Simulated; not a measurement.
System: rock-salt CsF. Method: RPBE (PAW).

Numerical settings: plane-wave cutoff 520 eV, 10×10×10 k mesh, Fermi–Dirac smearing 0.01 eV, scalar-relativistic PAW data made under PBE.

The cell is scaled about its equilibrium volume:

```
V (Å³/atom)  P (GPa)  direct gap at Γ (eV)  smallest gap on the k mesh (eV)
-----------  -------  --------------------  -------------------------------
29.758          1.10                 5.666                            5.441
30.391          0.69                 5.566                            5.364
31.024          0.32                 5.469                            5.288
31.657          0.00                 5.375                            5.215
32.290         -0.29                 5.286                            5.143
32.923         -0.54                 5.199                            5.073
33.557         -0.77                 5.115                            5.004
```

The fundamental gap (5.21 eV at the equilibrium volume, with added k points) lies elsewhere than Γ–Γ.

Measured, for comparison: band gap 9.9 eV (temperature not stated, not corrected to a static lattice, our sources range from 9.90 to 10.00; as tabulated in Aguado et al. (1998), arXiv:cond-mat/9809176).

Note: the cell is over a tenth larger than the published one: the level's own overestimate first of all, though another phase or state, or a fault of the published cell, is possible.

Spin–orbit coupling is not included.

The program is a code for electronic structure.
